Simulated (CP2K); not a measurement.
# CHCl2F (SMILES FC(Cl)Cl) at SVWN5/def2-SVPD

Aim: the vertical singlet–triplet gap of CHCl2F at SVWN5/def2-SVPD, from 2 runs. 

The calculation is run with CP2K 2026.2.

2 further runs of the same task are left out: 2 that didn't finish.

**What was measured.**

NIST CCCBDB quotes, for the gas: dipole moment 1.29 D.

The results are compared with them further down.

## Step 1: The molecule

CHCl2F: 5 atoms, total charge 0, spin state singlet. SMILES: `FC(Cl)Cl`. Geometry: relaxed at PBE0-D4/def2-TZVP.

Bond lengths: F1–C2 1.340 Å, C2–Cl3 1.759 Å, C2–Cl4 1.759 Å, C2–H5 1.088 Å. Angles: F1–C2–Cl3 109.4°, F1–C2–Cl4 109.4°, Cl3–C2–Cl4 111.6°, F1–C2–H5 109.7°, Cl3–C2–H5 108.4°, Cl4–C2–H5 108.4°.

## Step 2: A single-point energy at SVWN5/def2-SVPD

gas.inp reads:

```
&GLOBAL
 PROJECT gas
 RUN_TYPE ENERGY
 PRINT_LEVEL MEDIUM
&END GLOBAL

&FORCE_EVAL
 METHOD Quickstep
 &DFT
  BASIS_SET_FILE_NAME ./def2_svpd.basis
  POTENTIAL_FILE_NAME POTENTIAL
  CHARGE 0
  MULTIPLICITY 1
  &QS
   METHOD GAPW
   EPS_DEFAULT 1.0E-10
  &END QS
  &MGRID
   CUTOFF 280
   REL_CUTOFF 50
   NGRIDS 4
  &END MGRID
  &POISSON
   PERIODIC NONE
   POISSON_SOLVER MULTIPOLE
  &END POISSON
  &SCF
   SCF_GUESS ATOMIC
   EPS_SCF 1.0E-07
   MAX_SCF 40
   &OT ON
    MINIMIZER CG
    PRECONDITIONER FULL_SINGLE_INVERSE
   &END OT
   &OUTER_SCF
    EPS_SCF 1.0E-07
    MAX_SCF 10
   &END OUTER_SCF
  &END SCF
  &XC
   &XC_FUNCTIONAL
    &LDA_X
    &END LDA_X
    &LDA_C_VWN
    &END LDA_C_VWN
   &END XC_FUNCTIONAL
  &END XC
  &PRINT
   &MOMENTS
    PERIODIC F
    REFERENCE COM
    MAX_MOMENT 1
   &END MOMENTS
   &MO_CUBES
    NLUMO 3
    NHOMO -1
    WRITE_CUBE F
   &END MO_CUBES
   &LOWDIN ON
   &END LOWDIN
   &HIRSHFELD OFF
   &END HIRSHFELD
  &END PRINT
 &END DFT
 &SUBSYS
  &CELL
   ABC [angstrom] 11.2 10.6 11
   PERIODIC NONE
  &END CELL
  &COORD
   F     -0.590600     0.132500     1.230400
   C      0.006400     0.099400     0.030700
   Cl     1.459900    -0.886800     0.126900
   Cl    -1.120400    -0.525200    -1.167100
   H      0.294600     1.106400    -0.262500
  &END COORD
  &TOPOLOGY
   &CENTER_COORDINATES
   &END CENTER_COORDINATES
  &END TOPOLOGY
  &KIND F
   BASIS_SET def2-SVPD
   POTENTIAL ALL
   LEBEDEV_GRID 194
   RADIAL_GRID 100
  &END KIND
  &KIND C
   BASIS_SET def2-SVPD
   POTENTIAL ALL
   LEBEDEV_GRID 194
   RADIAL_GRID 100
  &END KIND
  &KIND Cl
   BASIS_SET def2-SVPD
   POTENTIAL ALL
   LEBEDEV_GRID 194
   RADIAL_GRID 100
  &END KIND
  &KIND H
   BASIS_SET def2-SVPD
   POTENTIAL ALL
   LEBEDEV_GRID 194
   RADIAL_GRID 100
  &END KIND
 &END SUBSYS
&END FORCE_EVAL
```

Run with:

```console
OMP_NUM_THREADS=1 cp2k.psmp -i gas.inp > gas.out 2>&1
```

Standard output:

```text
CP2K| version string:                                       CP2K version 2026.2
[...]
 GLOBAL| Method name                                                        CP2K
[...]
 GLOBAL| Run type                                                         ENERGY
[...]
 DFT| Spin restricted Kohn-Sham (RKS) calculation                            RKS
 DFT| Multiplicity                                                             1
[...]
 DFT| Charge                                                                   0
[...]
 FUNCTIONAL| LDA_X:
[...]
 FUNCTIONAL| LDA_C_VWN:
[...]
 QS| Method:                                                                GAPW
[...]
 QS| Density cutoff [a.u.]:                                                140.0
[...]
 QS| Relative density cutoff [a.u.]:                                        25.0
[...]
                             - Atoms:                                          5
[...]
                             - Spherical basis functions:                    105
[...]
 Number of electrons:                                                         50
[...]
     1 OT CG       0.80E-01    0.7     0.89486454      -986.9602252389 -9.87E+02
[...]
    15 OT CG       0.86E-03    0.7     0.00000010     -1054.6258662600 -5.91E-12
  *** SCF run converged in    15 steps ***
[...]
  Overlap energy of the core charge distribution:               0.00000098817666
  Self energy of the core charge distribution:               -532.77146305613724
  Core Hamiltonian energy:                                   -542.45133344141971
  Hartree energy:                                             130.67806958660583
  Exchange-correlation energy:                                -13.70582628801966
[...]
                     Mulliken Population Analysis
 #  Atom  Element  Kind  Atomic population                           Net charge
       1     F        1          9.276634                             -0.276634
       2     C        2          5.453399                              0.546601
       3     Cl       3         17.199284                             -0.199284
       4     Cl       3         17.199313                             -0.199313
       5     H        4          0.871371                              0.128629
 # Total charge                             50.000000                  0.000000
[...]
  Dipole moment [Debye]
    X=  0.3894428E+00 Y=  0.1081505E+01 Z= -0.4706351E+00  Total=      1.2421012
[...]
 HOMO - LUMO gap [eV] :    6.243977
 ENERGY| Total FORCE_EVAL ( QS ) energy [hartree]          -1054.625866260003704
[...]
```

Run time: 4.5 min. Hardware: 1 thread of Arm Neoverse V1, shared host; peak memory 0.66 GiB.

## Step 3: The triplet

molecule.xyz reads:

```xyz
5

F     -0.590600     0.132500     1.230400
C      0.006400     0.099400     0.030700
Cl     1.459900    -0.886800     0.126900
Cl    -1.120400    -0.525200    -1.167100
H      0.294600     1.106400    -0.262500
```

job.inp reads:

```
&GLOBAL
    PROJECT job
    RUN_TYPE ENERGY
    PRINT_LEVEL MEDIUM
&END GLOBAL

&FORCE_EVAL
    METHOD QS
    &DFT
        BASIS_SET_FILE_NAME ./def2_svpd.basis
        POTENTIAL_FILE_NAME POTENTIAL
        MULTIPLICITY 3
        UKS T
        &QS
            METHOD GAPW
            EPS_DEFAULT 1.0E-10
        &END QS
        &MGRID
            CUTOFF 280
            REL_CUTOFF 50
            NGRIDS 4
        &END MGRID
        &POISSON
            PERIODIC NONE
            POISSON_SOLVER MULTIPOLE
        &END POISSON
        &SCF
            SCF_GUESS ATOMIC
            EPS_SCF 1.0E-06
            MAX_SCF 30
            &OT
                MINIMIZER DIIS
                PRECONDITIONER FULL_ALL
            &END OT
            &OUTER_SCF
                EPS_SCF 1.0E-06
                MAX_SCF 8
            &END OUTER_SCF
        &END SCF
        &XC
            &XC_FUNCTIONAL
                &LDA_X
                &END LDA_X
                &LDA_C_VWN
                &END LDA_C_VWN
            &END XC_FUNCTIONAL
        &END XC
        &PRINT
            &MOMENTS
                PERIODIC F
                REFERENCE COM
                MAX_MOMENT 1
            &END MOMENTS
            &MO_CUBES
                NLUMO 1
                NHOMO -1
                WRITE_CUBE F
            &END MO_CUBES
            &LOWDIN ON
            &END LOWDIN
            &HIRSHFELD OFF
            &END HIRSHFELD
        &END PRINT
    &END DFT
    &SUBSYS
        &CELL
            ABC 11.2 10.6 11
            PERIODIC NONE
        &END CELL
        &TOPOLOGY
            COORD_FILE_NAME molecule.xyz
            COORD_FILE_FORMAT XYZ
            &CENTER_COORDINATES
            &END CENTER_COORDINATES
        &END TOPOLOGY
        &KIND F
            BASIS_SET def2-SVPD
            POTENTIAL ALL
            LEBEDEV_GRID 194
            RADIAL_GRID 100
        &END KIND
        &KIND C
            BASIS_SET def2-SVPD
            POTENTIAL ALL
            LEBEDEV_GRID 194
            RADIAL_GRID 100
        &END KIND
        &KIND Cl
            BASIS_SET def2-SVPD
            POTENTIAL ALL
            LEBEDEV_GRID 194
            RADIAL_GRID 100
        &END KIND
        &KIND H
            BASIS_SET def2-SVPD
            POTENTIAL ALL
            LEBEDEV_GRID 194
            RADIAL_GRID 100
        &END KIND
    &END SUBSYS
&END FORCE_EVAL
```

Run with:

```console
OMP_NUM_THREADS=1 cp2k.psmp -i job.inp -o job.out
```

Standard output:

```text
CP2K| version string:                                       CP2K version 2026.2
[...]
 GLOBAL| Method name                                                        CP2K
[...]
 GLOBAL| Run type                                                         ENERGY
[...]
 DFT| Spin unrestricted (spin-polarized) Kohn-Sham calculation               UKS
 DFT| Multiplicity                                                             3
[...]
 DFT| Charge                                                                   0
[...]
 FUNCTIONAL| LDA_X:
[...]
 FUNCTIONAL| LDA_C_VWN:
[...]
 QS| Method:                                                                GAPW
[...]
 QS| Density cutoff [a.u.]:                                                140.0
[...]
 QS| Relative density cutoff [a.u.]:                                        25.0
[...]
                             - Atoms:                                          5
[...]
                             - Spherical basis functions:                    105
[...]
 Number of electrons:                                                         26
[...]
     1 OT DIIS     0.15E+00    1.2     0.23363535      -997.8978048093 -9.98E+02
[...]
    16 OT DIIS     0.15E+00    1.3     0.00000083     -1054.3941897462 -1.30E-05
  *** SCF run converged in    16 steps ***
[...]
  Overlap energy of the core charge distribution:               0.00000098817666
  Self energy of the core charge distribution:               -532.77146305613724
  Core Hamiltonian energy:                                   -542.20481567663103
  Hartree energy:                                             130.69888348647760
  Exchange-correlation energy:                                -13.69300457352105
[...]
                     Mulliken Population Analysis
 #  Atom  Element  Kind  Atomic population (alpha,beta) Net charge  Spin moment
       1     F        1         4.628799     4.640400    -0.269199    -0.011601
       2     C        2         2.993819     2.568994     0.437187     0.424824
       3     Cl       3         8.985305     8.180438    -0.165743     0.804867
       4     Cl       3         8.984569     8.180505    -0.165074     0.804064
       5     H        4         0.407508     0.429663     0.162829    -0.022155
 # Total charge and spin       26.000000    24.000000     0.000000     2.000000
[...]
  Dipole moment [Debye]
    X=  0.3042727E+00 Y=  0.9730608E+00 Z= -0.3476603E+00  Total=      1.0771707
[...]
 WARNING : did not converge in ot_eigensolver
 number of iterations          299  exceeded maximum
 current gradient / target gradient   1.5870685173800213E-005  /    1.0000000000000001E-005
[...]
 HOMO - LUMO gap [eV] :    0.054286
 ENERGY| Total FORCE_EVAL ( QS ) energy [hartree]          -1054.394189746174106
[...]
```

It took 1.8 min on 1 thread of Arm Neoverse V1, shared host; peak memory 0.73 GiB.

## Step 4: Summary of results

At SVWN5/def2-SVPD:

```
                                        quantity           value
                           singlet: total energy  -1054.62587 Eh
                          singlet: dipole moment          1.24 D
                            singlet: HOMO energy        -7.94 eV
                            singlet: LUMO energy        -1.70 eV
                          singlet: HOMO–LUMO gap         6.24 eV
                           triplet: total energy  -1054.39419 Eh
                          triplet: dipole moment          1.08 D
     triplet: HOMO energy (highest over α and β)        -1.94 eV
                                   triplet: ⟨S²⟩           2.002
vertical energy of the triplet above the singlet        6.304 eV
```

What this shows: At this shape the triplet lies 6.30 eV (608 kJ/mol) above the singlet. At SVWN5/def2-SVPD: Experiment gives 1.29 D for the dipole moment (NIST CCCBDB), so the computed value is 0.05 D (4 %) too low.
